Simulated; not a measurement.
# NaH2+ (triplet): B2PLYP, RPA-PBE over a scan of the scale of all distances, cc-pVQZ

Aim: run NaH2+ (triplet) with these functionals over a scan of the scale of all distances, and hold them against the top wave-function level at the same points.

Program: an electronic-structure code, Gaussian basis. Level of theory: cc-pVQZ, all electrons in the functionals, frozen cores in the correlation of double hybrids and RPA. These are calculated values, not measurements.

The runs, in order: B2PLYP, RPA-PBE, at 0.896; 1.000; 1.107; 1.284; 1.508; 1.741; 2.023; 2.416.

21 further runs of the same task are left out: 21 that didn't finish. Runs told in other sessions of the task aren't counted.

### Step 1. What is computed

The geometry derives from a PBE0/def2-TZVP stationary point (not a proven minimum). All distances are scaled together.

3 atoms, charge 1, spin multiplicity 3.

Atoms are counted from 1 here; the program's logs count them from 0.

No contacts short enough for the rule that draws bonds.

No dispersion term is added.

The geometry shown and the zero of energy belong to the point 1.000. The yardstick, UCCSD(T), and other wave-function levels (R restricted, U unrestricted, valence and pair active spaces) come from earlier runs.

### Step 2. B2PLYP, 0.896

in.yaml reads:

```yaml
crystal:
  periodic: [false, false, false]
  atoms:
    - {symbol: Na, position_ang: [0.000000, 0.000000, 0.000000]}
    - {symbol: H, position_ang: [0.000000, 0.000000, -2.354150]}
    - {symbol: H, position_ang: [0.000000, 0.000000, 2.354150]}
basis:
  gaussian: {orbitals: cc-pVQZ}
total_charge: 1
magnetization: {spin_polarized: true, initial_magnetization: 2}
hamiltonian: {xc: {name: B2PLYP}}
correlation: {electrons: outside_noble_gas}
```

On the command line:

```sh
> dft run in.yaml --threads 1 --pin off --events-out ev --progress --plain --max-ram 2393MiB
```

Log:

```text
Functional definition: B2PLYP
  name "B2PLYP"
  cite "Grimme, J. Chem. Phys. 124, 034108 (2006) doi:10.1063/1.2148954"
  cite "Becke, Phys. Rev. A 38, 3098 (1988) doi:10.1103/PhysRevA.38.3098"
  cite "Lee, Yang & Parr, Phys. Rev. B 37, 785 (1988) doi:10.1103/PhysRevB.37.785"
  parameter a = 0.53
  parameter c = 0.27
  exchange = (1 - a)*b88_x + a*exact_x
  correlation = (1 - c)*lyp_c + c*(mp2_os + mp2_ss)
659 factors; integrals over basis functions are off by at most 1.0e-3 eV
mean field evaluation 1: about -4434.7418 eV, gradient 1.9e0 eV
mean field evaluation 2: about -4434.7424 eV, gradient 1.9e0 eV
mean field evaluation 4: about -4434.8045 eV, gradient 5.5e-2 eV
mean field evaluation 8: about -4434.8045 eV, gradient 4.5e-4 eV
mean field -4434.80448705 eV, -162.9760588806 hartree, gradient 4.1e-6 eV, S^2 2.000008; 0 other end points of the search recorded, 0 dependent functions left out
5 core orbitals not correlated: weight in the atoms' cores, before any rotation towards them, 1.000 or more for the frozen orbitals, at most 0.000 for the correlated occupied ones
reference -4434.80464531 eV, -162.9760646965 hartree; 2, 0 occupied and 112, 114 virtual orbitals, 659 factors
second order -0.00073106 eV of doubles, -0.00000000 eV of singles
Total energy: -4434.80484269 eV, -162.9760719503 hartree
```

Wall time 1.6 s (1 thread of INTEL XEON PLATINUM 8581C at 2.10GHz, shared host).

From the report: ⟨S²⟩ of the determinant 2.000 (pure triplet: 2.00).

### Step 3. B2PLYP, 1.000

in.yaml, as its differences from that of step 2:

```diff
@@ -4,4 +4,4 @@
     - {symbol: Na, position_ang: [0.000000, 0.000000, 0.000000]}
-    - {symbol: H, position_ang: [0.000000, 0.000000, -2.354150]}
-    - {symbol: H, position_ang: [0.000000, 0.000000, 2.354150]}
+    - {symbol: H, position_ang: [0.000000, 0.000000, -2.627400]}
+    - {symbol: H, position_ang: [0.000000, 0.000000, 2.627400]}
 basis:
```

Same command.

Log:

```text
Functional definition: B2PLYP
  name "B2PLYP"
  cite "Grimme, J. Chem. Phys. 124, 034108 (2006) doi:10.1063/1.2148954"
  cite "Becke, Phys. Rev. A 38, 3098 (1988) doi:10.1103/PhysRevA.38.3098"
  cite "Lee, Yang & Parr, Phys. Rev. B 37, 785 (1988) doi:10.1103/PhysRevB.37.785"
  parameter a = 0.53
  parameter c = 0.27
  exchange = (1 - a)*b88_x + a*exact_x
  correlation = (1 - c)*lyp_c + c*(mp2_os + mp2_ss)
655 factors; integrals over basis functions are off by at most 1.0e-3 eV
mean field evaluation 1: about -4434.7823 eV, gradient 1.7e0 eV
mean field evaluation 2: about -4434.7825 eV, gradient 1.7e0 eV
mean field evaluation 4: about -4434.8326 eV, gradient 5.5e-2 eV
mean field evaluation 8: about -4434.8326 eV, gradient 5.0e-4 eV
mean field -4434.83258990 eV, -162.9770916414 hartree, gradient 3.5e-6 eV, S^2 2.000004; 0 other end points of the search recorded, 0 dependent functions left out
5 core orbitals not correlated: weight in the atoms' cores, before any rotation towards them, 1.000 or more for the frozen orbitals, at most 0.000 for the correlated occupied ones
reference -4434.83274807 eV, -162.9770974540 hartree; 2, 0 occupied and 112, 114 virtual orbitals, 655 factors
second order -0.00042076 eV of doubles, -0.00000000 eV of singles
Total energy: -4434.83286168 eV, -162.9771016290 hartree
```

Run time: 1.8 s. Hardware: 1 thread of INTEL XEON PLATINUM 8581C at 2.10GHz, shared host.

From the report: ⟨S²⟩ of the determinant 2.000 (pure triplet: 2.00).

### Step 4. B2PLYP, 1.107

in.yaml, as its differences from that of step 3:

```diff
@@ -4,4 +4,4 @@
     - {symbol: Na, position_ang: [0.000000, 0.000000, 0.000000]}
-    - {symbol: H, position_ang: [0.000000, 0.000000, -2.627400]}
-    - {symbol: H, position_ang: [0.000000, 0.000000, 2.627400]}
+    - {symbol: H, position_ang: [0.000000, 0.000000, -2.908532]}
+    - {symbol: H, position_ang: [0.000000, 0.000000, 2.908532]}
 basis:
```

Launched as before.

Log:

```text
Functional definition: B2PLYP
  name "B2PLYP"
  cite "Grimme, J. Chem. Phys. 124, 034108 (2006) doi:10.1063/1.2148954"
  cite "Becke, Phys. Rev. A 38, 3098 (1988) doi:10.1103/PhysRevA.38.3098"
  cite "Lee, Yang & Parr, Phys. Rev. B 37, 785 (1988) doi:10.1103/PhysRevB.37.785"
  parameter a = 0.53
  parameter c = 0.27
  exchange = (1 - a)*b88_x + a*exact_x
  correlation = (1 - c)*lyp_c + c*(mp2_os + mp2_ss)
655 factors; integrals over basis functions are off by at most 9.8e-4 eV
mean field evaluation 1: about -4434.7703 eV, gradient 1.5e0 eV
mean field evaluation 2: about -4434.7704 eV, gradient 1.5e0 eV
mean field evaluation 4: about -4434.8097 eV, gradient 5.4e-2 eV
mean field evaluation 8: about -4434.8096 eV, gradient 5.1e-4 eV
mean field -4434.80964326 eV, -162.9762483680 hartree, gradient 3.4e-6 eV, S^2 2.000002; 0 other end points of the search recorded, 0 dependent functions left out
5 core orbitals not correlated: weight in the atoms' cores, before any rotation towards them, 1.000 or more for the frozen orbitals, at most 0.000 for the correlated occupied ones
reference -4434.80980270 eV, -162.9762542272 hartree; 2, 0 occupied and 112, 114 virtual orbitals, 655 factors
second order -0.00023018 eV of doubles, -0.00000000 eV of singles
Total energy: -4434.80986485 eV, -162.9762565110 hartree
```

Run time: 1.7 s. Hardware: 1 thread of INTEL XEON PLATINUM 8581C at 2.10GHz, shared host.

From the report: ⟨S²⟩ of the determinant 2.000 (pure triplet: 2.00).

From 1.000: +2.2 kJ/mol.

### Step 5. B2PLYP, 1.284

in.yaml, as its differences from that of step 4:

```diff
@@ -4,4 +4,4 @@
     - {symbol: Na, position_ang: [0.000000, 0.000000, 0.000000]}
-    - {symbol: H, position_ang: [0.000000, 0.000000, -2.908532]}
-    - {symbol: H, position_ang: [0.000000, 0.000000, 2.908532]}
+    - {symbol: H, position_ang: [0.000000, 0.000000, -3.373582]}
+    - {symbol: H, position_ang: [0.000000, 0.000000, 3.373582]}
 basis:
```

The command is unchanged.

Log:

```text
Functional definition: B2PLYP
  name "B2PLYP"
  cite "Grimme, J. Chem. Phys. 124, 034108 (2006) doi:10.1063/1.2148954"
  cite "Becke, Phys. Rev. A 38, 3098 (1988) doi:10.1103/PhysRevA.38.3098"
  cite "Lee, Yang & Parr, Phys. Rev. B 37, 785 (1988) doi:10.1103/PhysRevB.37.785"
  parameter a = 0.53
  parameter c = 0.27
  exchange = (1 - a)*b88_x + a*exact_x
  correlation = (1 - c)*lyp_c + c*(mp2_os + mp2_ss)
655 factors; integrals over basis functions are off by at most 9.2e-4 eV
mean field evaluation 1: about -4434.7284 eV, gradient 1.3e0 eV
mean field evaluation 2: about -4434.7284 eV, gradient 1.3e0 eV
mean field evaluation 4: about -4434.7543 eV, gradient 5.3e-2 eV
mean field evaluation 8: about -4434.7543 eV, gradient 4.7e-4 eV
mean field -4434.75427143 eV, -162.9742134908 hartree, gradient 3.7e-6 eV, S^2 2.000001; 0 other end points of the search recorded, 0 dependent functions left out
5 core orbitals not correlated: weight in the atoms' cores, before any rotation towards them, 1.000 or more for the frozen orbitals, at most 0.000 for the correlated occupied ones
reference -4434.75443866 eV, -162.9742196363 hartree; 2, 0 occupied and 112, 114 virtual orbitals, 655 factors
second order -0.00007981 eV of doubles, -0.00000000 eV of singles
Total energy: -4434.75446021 eV, -162.9742204281 hartree
```

Run time: 1.4 s. Hardware: 1 thread of INTEL XEON PLATINUM 8581C at 2.10GHz, shared host.

From the report: ⟨S²⟩ of the determinant 2.000 (pure triplet: 2.00).

From 1.000: +7.6 kJ/mol.

### Step 6. B2PLYP, 1.508

in.yaml, as its differences from that of step 5:

```diff
@@ -4,4 +4,4 @@
     - {symbol: Na, position_ang: [0.000000, 0.000000, 0.000000]}
-    - {symbol: H, position_ang: [0.000000, 0.000000, -3.373582]}
-    - {symbol: H, position_ang: [0.000000, 0.000000, 3.373582]}
+    - {symbol: H, position_ang: [0.000000, 0.000000, -3.962119]}
+    - {symbol: H, position_ang: [0.000000, 0.000000, 3.962119]}
 basis:
```

The command is unchanged.

Log:

```text
Functional definition: B2PLYP
  name "B2PLYP"
  cite "Grimme, J. Chem. Phys. 124, 034108 (2006) doi:10.1063/1.2148954"
  cite "Becke, Phys. Rev. A 38, 3098 (1988) doi:10.1103/PhysRevA.38.3098"
  cite "Lee, Yang & Parr, Phys. Rev. B 37, 785 (1988) doi:10.1103/PhysRevB.37.785"
  parameter a = 0.53
  parameter c = 0.27
  exchange = (1 - a)*b88_x + a*exact_x
  correlation = (1 - c)*lyp_c + c*(mp2_os + mp2_ss)
655 factors; integrals over basis functions are off by at most 8.4e-4 eV
mean field evaluation 1: about -4434.6910 eV, gradient 1.1e0 eV
mean field evaluation 2: about -4434.6910 eV, gradient 1.1e0 eV
mean field evaluation 4: about -4434.7070 eV, gradient 5.2e-2 eV
mean field evaluation 8: about -4434.7070 eV, gradient 4.0e-4 eV
mean field -4434.70704411 eV, -162.9724779187 hartree, gradient 4.3e-6 eV, S^2 2.000000; 0 other end points of the search recorded, 0 dependent functions left out
5 core orbitals not correlated: weight in the atoms' cores, before any rotation towards them, 1.000 or more for the frozen orbitals, at most 0.000 for the correlated occupied ones
reference -4434.70722171 eV, -162.9724844453 hartree; 2, 0 occupied and 112, 114 virtual orbitals, 655 factors
second order -0.00002074 eV of doubles, -0.00000000 eV of singles
Total energy: -4434.70722731 eV, -162.9724846511 hartree
```

Wall time 1.7 s (1 thread of INTEL XEON PLATINUM 8581C at 2.10GHz, shared host).

From the report: ⟨S²⟩ of the determinant 2.000 (pure triplet: 2.00).

From 1.000: +12.1 kJ/mol.

### Step 7. B2PLYP, 1.741

in.yaml, as its differences from that of step 6:

```diff
@@ -4,4 +4,4 @@
     - {symbol: Na, position_ang: [0.000000, 0.000000, 0.000000]}
-    - {symbol: H, position_ang: [0.000000, 0.000000, -3.962119]}
-    - {symbol: H, position_ang: [0.000000, 0.000000, 3.962119]}
+    - {symbol: H, position_ang: [0.000000, 0.000000, -4.574303]}
+    - {symbol: H, position_ang: [0.000000, 0.000000, 4.574303]}
 basis:
```

The command is unchanged.

Log:

```text
Functional definition: B2PLYP
  name "B2PLYP"
  cite "Grimme, J. Chem. Phys. 124, 034108 (2006) doi:10.1063/1.2148954"
  cite "Becke, Phys. Rev. A 38, 3098 (1988) doi:10.1103/PhysRevA.38.3098"
  cite "Lee, Yang & Parr, Phys. Rev. B 37, 785 (1988) doi:10.1103/PhysRevB.37.785"
  parameter a = 0.53
  parameter c = 0.27
  exchange = (1 - a)*b88_x + a*exact_x
  correlation = (1 - c)*lyp_c + c*(mp2_os + mp2_ss)
655 factors; integrals over basis functions are off by at most 6.9e-4 eV
mean field evaluation 1: about -4434.6725 eV, gradient 1.0e0 eV
mean field evaluation 2: about -4434.6725 eV, gradient 1.0e0 eV
mean field evaluation 4: about -4434.6833 eV, gradient 4.6e-2 eV
mean field evaluation 8: about -4434.6833 eV, gradient 4.1e-4 eV
mean field -4434.68333644 eV, -162.9716066777 hartree, gradient 5.1e-7 eV, S^2 2.000000; 0 other end points of the search recorded, 0 dependent functions left out
5 core orbitals not correlated: weight in the atoms' cores, before any rotation towards them, 1.000 or more for the frozen orbitals, at most 0.000 for the correlated occupied ones
reference -4434.68352812 eV, -162.9716137220 hartree; 2, 0 occupied and 112, 114 virtual orbitals, 655 factors
second order -0.00000601 eV of doubles, -0.00000000 eV of singles
Total energy: -4434.68352974 eV, -162.9716137816 hartree
```

Run time: 1.5 s. Hardware: 1 thread of INTEL XEON PLATINUM 8581C at 2.10GHz, shared host.

From the report: ⟨S²⟩ of the determinant 2.000 (pure triplet: 2.00).

From 1.000: +14.4 kJ/mol.

### Step 8. B2PLYP, 2.023

in.yaml, as its differences from that of step 7:

```diff
@@ -4,4 +4,4 @@
     - {symbol: Na, position_ang: [0.000000, 0.000000, 0.000000]}
-    - {symbol: H, position_ang: [0.000000, 0.000000, -4.574303]}
-    - {symbol: H, position_ang: [0.000000, 0.000000, 4.574303]}
+    - {symbol: H, position_ang: [0.000000, 0.000000, -5.315230]}
+    - {symbol: H, position_ang: [0.000000, 0.000000, 5.315230]}
 basis:
```

Same command.

Log:

```text
Functional definition: B2PLYP
  name "B2PLYP"
  cite "Grimme, J. Chem. Phys. 124, 034108 (2006) doi:10.1063/1.2148954"
  cite "Becke, Phys. Rev. A 38, 3098 (1988) doi:10.1103/PhysRevA.38.3098"
  cite "Lee, Yang & Parr, Phys. Rev. B 37, 785 (1988) doi:10.1103/PhysRevB.37.785"
  parameter a = 0.53
  parameter c = 0.27
  exchange = (1 - a)*b88_x + a*exact_x
  correlation = (1 - c)*lyp_c + c*(mp2_os + mp2_ss)
655 factors; integrals over basis functions are off by at most 8.0e-4 eV
mean field evaluation 1: about -4434.6632 eV, gradient 9.7e-1 eV
mean field evaluation 2: about -4434.6632 eV, gradient 9.7e-1 eV
mean field evaluation 4: about -4434.6708 eV, gradient 3.8e-2 eV
mean field evaluation 8: about -4434.6708 eV, gradient 1.9e-4 eV
mean field -4434.67078782 eV, -162.9711455246 hartree, gradient 3.0e-6 eV, S^2 2.000000; 0 other end points of the search recorded, 0 dependent functions left out
5 core orbitals not correlated: weight in the atoms' cores, before any rotation towards them, 1.000 or more for the frozen orbitals, at most 0.000 for the correlated occupied ones
reference -4434.67099961 eV, -162.9711533077 hartree; 2, 0 occupied and 112, 114 virtual orbitals, 655 factors
second order -0.00000181 eV of doubles, -0.00000000 eV of singles
Total energy: -4434.67100010 eV, -162.9711533257 hartree
```

It took 1.5 s on 1 thread of INTEL XEON PLATINUM 8581C at 2.10GHz, shared host.

From the report: ⟨S²⟩ of the determinant 2.000 (pure triplet: 2.00).

From 1.000: +15.6 kJ/mol.

### Step 9. B2PLYP, 2.416

in.yaml, as its differences from that of step 8:

```diff
@@ -4,4 +4,4 @@
     - {symbol: Na, position_ang: [0.000000, 0.000000, 0.000000]}
-    - {symbol: H, position_ang: [0.000000, 0.000000, -5.315230]}
-    - {symbol: H, position_ang: [0.000000, 0.000000, 5.315230]}
+    - {symbol: H, position_ang: [0.000000, 0.000000, -6.347798]}
+    - {symbol: H, position_ang: [0.000000, 0.000000, 6.347798]}
 basis:
```

The command is unchanged.

Log:

```text
Functional definition: B2PLYP
  name "B2PLYP"
  cite "Grimme, J. Chem. Phys. 124, 034108 (2006) doi:10.1063/1.2148954"
  cite "Becke, Phys. Rev. A 38, 3098 (1988) doi:10.1103/PhysRevA.38.3098"
  cite "Lee, Yang & Parr, Phys. Rev. B 37, 785 (1988) doi:10.1103/PhysRevB.37.785"
  parameter a = 0.53
  parameter c = 0.27
  exchange = (1 - a)*b88_x + a*exact_x
  correlation = (1 - c)*lyp_c + c*(mp2_os + mp2_ss)
655 factors; integrals over basis functions are off by at most 1.1e-3 eV
mean field evaluation 1: about -4434.6586 eV, gradient 9.1e-1 eV
mean field evaluation 2: about -4434.6585 eV, gradient 9.1e-1 eV
mean field evaluation 4: about -4434.6639 eV, gradient 2.9e-2 eV
mean field evaluation 8: about -4434.6639 eV, gradient 1.8e-4 eV
mean field -4434.66385268 eV, -162.9708906629 hartree, gradient 1.5e-6 eV, S^2 2.000000; 0 other end points of the search recorded, 0 dependent functions left out
5 core orbitals not correlated: weight in the atoms' cores, before any rotation towards them, 1.000 or more for the frozen orbitals, at most 0.000 for the correlated occupied ones
reference -4434.66408613 eV, -162.9708992420 hartree; 2, 0 occupied and 112, 114 virtual orbitals, 655 factors
second order -0.00000047 eV of doubles, -0.00000000 eV of singles
Total energy: -4434.66408626 eV, -162.9708992467 hartree
```

Wall time 1.5 s (1 thread of INTEL XEON PLATINUM 8581C at 2.10GHz, shared host).

From the report: ⟨S²⟩ of the determinant 2.000 (pure triplet: 2.00).

From 1.000: +16.3 kJ/mol.

### Step 10. RPA-PBE, 0.896

in.yaml reads:

```yaml
crystal:
  periodic: [false, false, false]
  atoms:
    - {symbol: Na, position_ang: [0.000000, 0.000000, 0.000000]}
    - {symbol: H, position_ang: [0.000000, 0.000000, -2.354150]}
    - {symbol: H, position_ang: [0.000000, 0.000000, 2.354150]}
basis:
  gaussian: {orbitals: cc-pVQZ}
total_charge: 1
magnetization: {spin_polarized: true, initial_magnetization: 2}
hamiltonian: {xc: {name: PBE}}
correlation: {method: rpa, electrons: outside_noble_gas}
```

Same command.

Log:

```text
Functional definition: PBE
  name "PBE"
  cite "Perdew, Burke & Ernzerhof, Phys. Rev. Lett. 77, 3865 (1996) doi:10.1103/PhysRevLett.77.3865"
  parent pbe
  parameter kappa = 0.804
  parameter beta = 0.06672455060314922
  exchange = pbe_x(kappa = kappa, mu = beta*pi^2/3)
  correlation = pbe_c(beta = beta)
659 factors; integrals over basis functions are off by at most 1.0e-3 eV
mean field evaluation 1: about -4434.6713 eV, gradient 4.0e0 eV
mean field evaluation 2: about -4434.6710 eV, gradient 4.0e0 eV
mean field evaluation 4: about -4434.8328 eV, gradient 1.1e-1 eV
mean field evaluation 8: about -4434.8328 eV, gradient 3.1e-4 eV
mean field -4434.83279240 eV, -162.9770990831 hartree, gradient 3.1e-6 eV, S^2 2.000006; 0 other end points of the search recorded, 0 dependent functions left out
5 core orbitals not correlated: weight in the atoms' cores, before any rotation towards them, 1.000 or more for the frozen orbitals, at most 0.000 for the correlated occupied ones
reference -4426.55936011 eV, -162.6730560544 hartree; 2, 0 occupied and 112, 114 virtual orbitals, 659 factors
Total energy: -4427.66405206 eV, -162.7136527346 hartree
```

Wall time 1.8 s (1 thread of INTEL XEON PLATINUM 8581C at 2.10GHz, shared host).

From the report: ⟨S²⟩ of the determinant 2.000 (pure triplet: 2.00).

### Step 11. RPA-PBE, 1.000

in.yaml, as its differences from that of step 10:

```diff
@@ -4,4 +4,4 @@
     - {symbol: Na, position_ang: [0.000000, 0.000000, 0.000000]}
-    - {symbol: H, position_ang: [0.000000, 0.000000, -2.354150]}
-    - {symbol: H, position_ang: [0.000000, 0.000000, 2.354150]}
+    - {symbol: H, position_ang: [0.000000, 0.000000, -2.627400]}
+    - {symbol: H, position_ang: [0.000000, 0.000000, 2.627400]}
 basis:
```

Same command.

Log:

```text
Functional definition: PBE
  name "PBE"
  cite "Perdew, Burke & Ernzerhof, Phys. Rev. Lett. 77, 3865 (1996) doi:10.1103/PhysRevLett.77.3865"
  parent pbe
  parameter kappa = 0.804
  parameter beta = 0.06672455060314922
  exchange = pbe_x(kappa = kappa, mu = beta*pi^2/3)
  correlation = pbe_c(beta = beta)
655 factors; integrals over basis functions are off by at most 1.0e-3 eV
mean field evaluation 1: about -4434.6895 eV, gradient 4.1e0 eV
mean field evaluation 2: about -4434.6889 eV, gradient 4.1e0 eV
mean field evaluation 4: about -4434.8696 eV, gradient 9.6e-2 eV
mean field evaluation 8: about -4434.8697 eV, gradient 4.7e-4 eV
mean field -4434.86973700 eV, -162.9784567722 hartree, gradient 3.7e-7 eV, S^2 2.000003; 0 other end points of the search recorded, 0 dependent functions left out
5 core orbitals not correlated: weight in the atoms' cores, before any rotation towards them, 1.000 or more for the frozen orbitals, at most 0.000 for the correlated occupied ones
reference -4426.60456946 eV, -162.6747174673 hartree; 2, 0 occupied and 112, 114 virtual orbitals, 655 factors
Total energy: -4427.71171166 eV, -162.7154041929 hartree
```

It took 1.9 s on 1 thread of INTEL XEON PLATINUM 8581C at 2.10GHz, shared host.

From the report: ⟨S²⟩ of the determinant 2.000 (pure triplet: 2.00).

### Step 12. RPA-PBE, 1.107

in.yaml, as its differences from that of step 11:

```diff
@@ -4,4 +4,4 @@
     - {symbol: Na, position_ang: [0.000000, 0.000000, 0.000000]}
-    - {symbol: H, position_ang: [0.000000, 0.000000, -2.627400]}
-    - {symbol: H, position_ang: [0.000000, 0.000000, 2.627400]}
+    - {symbol: H, position_ang: [0.000000, 0.000000, -2.908532]}
+    - {symbol: H, position_ang: [0.000000, 0.000000, 2.908532]}
 basis:
```

Launched as before.

Log:

```text
Functional definition: PBE
  name "PBE"
  cite "Perdew, Burke & Ernzerhof, Phys. Rev. Lett. 77, 3865 (1996) doi:10.1103/PhysRevLett.77.3865"
  parent pbe
  parameter kappa = 0.804
  parameter beta = 0.06672455060314922
  exchange = pbe_x(kappa = kappa, mu = beta*pi^2/3)
  correlation = pbe_c(beta = beta)
655 factors; integrals over basis functions are off by at most 9.8e-4 eV
mean field evaluation 1: about -4434.6523 eV, gradient 4.1e0 eV
mean field evaluation 2: about -4434.6516 eV, gradient 4.1e0 eV
mean field evaluation 4: about -4434.8495 eV, gradient 8.2e-2 eV
mean field evaluation 8: about -4434.8494 eV, gradient 4.8e-4 eV
mean field -4434.84940687 eV, -162.9777096537 hartree, gradient 1.3e-6 eV, S^2 2.000001; 0 other end points of the search recorded, 0 dependent functions left out
5 core orbitals not correlated: weight in the atoms' cores, before any rotation towards them, 1.000 or more for the frozen orbitals, at most 0.000 for the correlated occupied ones
reference -4426.59559441 eV, -162.6743876404 hartree; 2, 0 occupied and 112, 114 virtual orbitals, 655 factors
Total energy: -4427.70046241 eV, -162.7149907902 hartree
```

Wall time 2 s (1 thread of INTEL XEON PLATINUM 8581C at 2.10GHz, shared host).

From the report: ⟨S²⟩ of the determinant 2.000 (pure triplet: 2.00).

From 1.000: +1.1 kJ/mol.

(Continued in part 2 of 2.)

Hardware used for the timed runs behind this: one thread of Intel Xeon Platinum 8581C. The machines were shared with other jobs. The program was a development build.
